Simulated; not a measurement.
bcc Cs was calculated with revPBE (PAW).

Numerical settings: plane-wave cutoff 520 eV, 14×14×14 k mesh, Fermi–Dirac smearing 0.05 eV, scalar-relativistic PAW data made under PBE.

Computed at the level's own relaxed cell.

Problem. Give the computed volume per atom, bulk modulus, lattice constant a and pressure derivative B′ of the bulk modulus.

Solution. 
- volume per atom: 129.23 Å³/atom
- bulk modulus: 1.67 GPa
- lattice constant a: 6.370 Å
- pressure derivative B′ of the bulk modulus: 3.5

The run finds no gap.

Measured, for comparison: equilibrium volume per atom 110.12 Å³/atom, lattice constant a 6.039 Å (low-temperature or extrapolated to 0 K; zero-point anharmonic expansion removed; as tabulated in Csonka et al. (2009), arXiv:0903.4037); bulk modulus 2.11 GPa (corrected for temperature and zero-point phonon effects, our sources range from 2.11 to 2.35; as tabulated in Levämäki et al. (2014), arXiv:1402.3671). Computed (rounded) less measured: equilibrium volume per atom +17.4 %, bulk modulus -21 % (-21 % to -29 % over the range), lattice constant a +5.5 %.

Note: computed and measured values are for the same bcc phase, so revPBE makes this soft metal's volume over a tenth too large.

Spin–orbit coupling is not included.
